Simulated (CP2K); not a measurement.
# SVWN5/def2-SVP run of C4H6 (cyclobutene)

What is the vertical singlet–triplet gap of C4H6 (cyclobutene) at SVWN5/def2-SVP? 

The results are computed with CP2K 2026.2.

1 further run of the same task is left out (set aside as unsound or not needed).

**Measured values to compare with.**

NIST CCCBDB quotes, for the gas: dipole moment 0.13 D.

How close the calculation comes is told below.

### 1 The structure to begin with

C4H6 has 10 atoms, charge 0, and is taken as a singlet. As SMILES, `C1=CCC1`. The coordinates come from a PBE0-D4/def2-TZVP relaxation.

Bond lengths: C1–C2 1.334 Å, C2–C3 1.508 Å, C1–C4 1.508 Å, C3–C4 1.558 Å, C1–H5 1.084 Å, C2–H6 1.084 Å, C3–H7 1.093 Å, C3–H8 1.094 Å, C4–H9 1.093 Å, C4–H10 1.094 Å. Some angles: C1–C2–C3 94.3°, C2–C1–C4 94.3°, C2–C3–C4 85.7°, C1–C4–C3 85.7°, C1–C2–H6 133.5°, C3–C2–H6 132.2°, C2–C1–H5 133.5°, C4–C1–H5 132.2°, C2–C3–H7 115.8°, C2–C3–H8 115.8°.

### 2 The energy at SVWN5/def2-SVP

mol.inp

```
&GLOBAL
   PROJECT_NAME mol
   RUN_TYPE ENERGY
   PRINT_LEVEL MEDIUM
&END
&FORCE_EVAL
   METHOD QUICKSTEP
   &DFT
      BASIS_SET_FILE_NAME ./def2_svp.basis
      POTENTIAL_FILE_NAME POTENTIAL
      &QS
         METHOD GAPW
         EPS_DEFAULT 1.0E-10
      &END
      &MGRID
         CUTOFF 280
         REL_CUTOFF 50
         NGRIDS 4
      &END
      &POISSON
         PERIODIC NONE
         POISSON_SOLVER MULTIPOLE
      &END
      &SCF
         SCF_GUESS ATOMIC
         EPS_SCF 1.0E-06
         MAX_SCF 50
         &OT
            MINIMIZER DIIS
            PRECONDITIONER FULL_SINGLE_INVERSE
         &END
         &OUTER_SCF
            EPS_SCF 1.0E-06
            MAX_SCF 5
         &END
      &END
      &XC
         &XC_FUNCTIONAL
            &LDA_X
            &END
            &LDA_C_VWN
            &END
         &END
      &END
      &PRINT
         &MOMENTS
            PERIODIC F
            REFERENCE COM
            MAX_MOMENT 1
         &END
         &MO_CUBES
            NLUMO 3
            NHOMO -1
            WRITE_CUBE F
         &END
         &LOWDIN ON
         &END
         &HIRSHFELD OFF
         &END
      &END
   &END
   &SUBSYS
      &CELL
         ABC 10.9 10.8 9.7
         PERIODIC NONE
      &END
      &COORD
         C     -0.330000     1.010500    -0.386400
         C     -1.095000     0.121800     0.249600
         C      0.015700    -0.884200     0.415100
         C      0.909300     0.154000    -0.327900
         H     -0.516400     1.994800    -0.800900
         H     -2.137500     0.111500     0.547000
         H     -0.118800    -1.833400    -0.110700
         H      0.317500    -1.095900     1.444600
         H      1.737300     0.553600     0.264000
         H      1.301000    -0.184000    -1.291300
      &END
      &TOPOLOGY
         &CENTER_COORDINATES
         &END
      &END
      &KIND C
         BASIS_SET def2-SVP
         POTENTIAL ALL
         LEBEDEV_GRID 194
         RADIAL_GRID 100
      &END
      &KIND H
         BASIS_SET def2-SVP
         POTENTIAL ALL
         LEBEDEV_GRID 194
         RADIAL_GRID 100
      &END
   &END
&END
```

Run with:

```sh
$ OMP_NUM_THREADS=1 cp2k.psmp -i mol.inp -o mol.out
```

What it wrote:

```text
CP2K| version string:                                       CP2K version 2026.2
[...]
 GLOBAL| Method name                                                        CP2K
[...]
 GLOBAL| Run type                                                         ENERGY
[...]
 DFT| Spin restricted Kohn-Sham (RKS) calculation                            RKS
 DFT| Multiplicity                                                             1
[...]
 DFT| Charge                                                                   0
[...]
 FUNCTIONAL| LDA_X:
[...]
 FUNCTIONAL| LDA_C_VWN:
[...]
 QS| Method:                                                                GAPW
[...]
 QS| Density cutoff [a.u.]:                                                140.0
[...]
 QS| Relative density cutoff [a.u.]:                                        25.0
[...]
                             - Atoms:                                         10
[...]
                             - Spherical basis functions:                     86
[...]
 Number of electrons:                                                         30
[...]
     1 OT DIIS     0.80E-01    0.6     0.44772126      -141.8902833191 -1.42E+02
[...]
     4 OT DIIS     0.80E-01    0.6     0.00000062      -154.3921839160 -2.83E-11
  *** SCF run converged in     4 steps ***
[...]
  Overlap energy of the core charge distribution:               0.00001007429493
  Self energy of the core charge distribution:               -124.91383022942121
  Core Hamiltonian energy:                                    -26.19195984153513
  Hartree energy:                                              51.01504902801693
  Exchange-correlation energy:                                -10.03535612381182
[...]
                     Mulliken Population Analysis
 #  Atom  Element  Kind  Atomic population                           Net charge
       1     C        1          6.102696                             -0.102696
       2     C        1          6.102619                             -0.102619
       3     C        1          6.046551                             -0.046551
       4     C        1          6.046543                             -0.046543
       5     H        2          0.978199                              0.021801
       6     H        2          0.978152                              0.021848
       7     H        2          0.936373                              0.063627
       8     H        2          0.936164                              0.063836
       9     H        2          0.936407                              0.063593
      10     H        2          0.936297                              0.063703
 # Total charge                             30.000000                  0.000000
[...]
  Dipole moment [Debye]
    X=  0.1969929E+00 Y= -0.1577244E+00 Z=  0.1997361E-01  Total=      0.2531444
[...]
 HOMO - LUMO gap [eV] :    5.525800
 ENERGY| Total FORCE_EVAL ( QS ) energy [hartree]           -154.392183915984560
[...]
```

Run time: 69 s. Hardware: 1 thread of Arm Neoverse V1, shared host; peak memory 0.63 GiB.

### 3 The triplet

run.inp

```
&GLOBAL
 PROJECT_NAME run
 RUN_TYPE ENERGY
 PRINT_LEVEL MEDIUM
&END GLOBAL
&FORCE_EVAL
 METHOD QS
 &DFT
  BASIS_SET_FILE_NAME ./def2_svp.basis
  POTENTIAL_FILE_NAME POTENTIAL
  MULTIPLICITY 3
  LSD T
  &QS
   METHOD GAPW
   EPS_DEFAULT 1.0E-10
  &END QS
  &MGRID
   CUTOFF 280
   REL_CUTOFF 50
   NGRIDS 4
  &END MGRID
  &POISSON
   PERIODIC NONE
   POISSON_SOLVER MULTIPOLE
  &END POISSON
  &SCF
   SCF_GUESS ATOMIC
   EPS_SCF 1.0E-06
   MAX_SCF 30
   &OT
    MINIMIZER CG
    PRECONDITIONER FULL_ALL
   &END OT
   &OUTER_SCF
    EPS_SCF 1.0E-06
    MAX_SCF 10
   &END OUTER_SCF
  &END SCF
  &XC
   &XC_FUNCTIONAL
    &LDA_X
    &END LDA_X
    &LDA_C_VWN
    &END LDA_C_VWN
   &END XC_FUNCTIONAL
  &END XC
  &PRINT
   &MOMENTS
    PERIODIC F
    REFERENCE COM
    MAX_MOMENT 1
   &END MOMENTS
   &MO_CUBES
    NLUMO 5
    NHOMO -1
    WRITE_CUBE F
   &END MO_CUBES
   &LOWDIN ON
   &END LOWDIN
   &HIRSHFELD OFF
   &END HIRSHFELD
  &END PRINT
 &END DFT
 &SUBSYS
  &CELL
   ABC 10.9 10.8 9.7
   PERIODIC NONE
  &END CELL
  &COORD
   C     -0.330000     1.010500    -0.386400
   C     -1.095000     0.121800     0.249600
   C      0.015700    -0.884200     0.415100
   C      0.909300     0.154000    -0.327900
   H     -0.516400     1.994800    -0.800900
   H     -2.137500     0.111500     0.547000
   H     -0.118800    -1.833400    -0.110700
   H      0.317500    -1.095900     1.444600
   H      1.737300     0.553600     0.264000
   H      1.301000    -0.184000    -1.291300
  &END COORD
  &TOPOLOGY
   &CENTER_COORDINATES
   &END CENTER_COORDINATES
  &END TOPOLOGY
  &KIND C
   BASIS_SET def2-SVP
   POTENTIAL ALL
   LEBEDEV_GRID 194
   RADIAL_GRID 100
  &END KIND
  &KIND H
   BASIS_SET def2-SVP
   POTENTIAL ALL
   LEBEDEV_GRID 194
   RADIAL_GRID 100
  &END KIND
 &END SUBSYS
&END FORCE_EVAL
```

Run with:

```sh
$ OMP_NUM_THREADS=1 cp2k.psmp -i run.inp > run.out 2>&1
```

What it wrote (excerpt; [...] marks lines left out):

```text
CP2K| version string:                                       CP2K version 2026.2
[...]
 GLOBAL| Method name                                                        CP2K
[...]
 GLOBAL| Run type                                                         ENERGY
[...]
 DFT| Spin unrestricted (spin-polarized) Kohn-Sham calculation               UKS
 DFT| Multiplicity                                                             3
[...]
 DFT| Charge                                                                   0
[...]
 FUNCTIONAL| LDA_X:
[...]
 FUNCTIONAL| LDA_C_VWN:
[...]
 QS| Method:                                                                GAPW
[...]
 QS| Density cutoff [a.u.]:                                                140.0
[...]
 QS| Relative density cutoff [a.u.]:                                        25.0
[...]
                             - Atoms:                                         10
[...]
                             - Spherical basis functions:                     86
[...]
 Number of electrons:                                                         16
[...]
     1 OT CG       0.15E+00    1.0     0.19943312      -144.5425360496 -1.45E+02
[...]
     8 OT CG       0.29E+00    1.2     0.00000035      -154.2186046062 -5.07E-10
  *** SCF run converged in     8 steps ***
[...]
  Overlap energy of the core charge distribution:               0.00001007429493
  Self energy of the core charge distribution:               -124.91383022942121
  Core Hamiltonian energy:                                    -25.91880972164864
  Hartree energy:                                              50.91718229680910
  Exchange-correlation energy:                                -10.06926423584125
[...]
                     Mulliken Population Analysis
 #  Atom  Element  Kind  Atomic population (alpha,beta) Net charge  Spin moment
       1     C        1         3.558514     2.555025    -0.113539     1.003489
       2     C        1         3.558530     2.555005    -0.113535     1.003525
       3     C        1         2.999836     3.054466    -0.054301    -0.054630
       4     C        1         2.999831     3.054460    -0.054291    -0.054629
       5     H        2         0.470317     0.508942     0.020741    -0.038625
[...]
  Dipole moment [Debye]
    X=  0.4758284E+00 Y= -0.3789126E+00 Z=  0.4667786E-01  Total=      0.6100543
[...]
 HOMO - LUMO gap [eV] :    2.142184
 ENERGY| Total FORCE_EVAL ( QS ) energy [hartree]           -154.218604606233697
[...]
```

Wall time 76 s (1 thread of Arm Neoverse V1, shared host); peak memory 0.68 GiB.

### 4 Outcome

At SVWN5/def2-SVP:

```
                                        quantity          value
                           singlet: total energy  -154.39218 Eh
                          singlet: dipole moment         0.25 D
                            singlet: HOMO energy       -6.08 eV
                            singlet: LUMO energy       -0.55 eV
                          singlet: HOMO–LUMO gap        5.53 eV
                           triplet: total energy  -154.21860 Eh
                          triplet: dipole moment         0.61 D
     triplet: HOMO energy (highest over α and β)       -1.39 eV
                                   triplet: ⟨S²⟩          2.004
vertical energy of the triplet above the singlet       4.723 eV
```

**Reading.** At this shape the triplet lies 4.72 eV (456 kJ/mol) above the singlet. At SVWN5/def2-SVP: Experiment gives 0.13 D for the dipole moment (NIST CCCBDB), so the computed value is 0.12 D (95 %) too high.
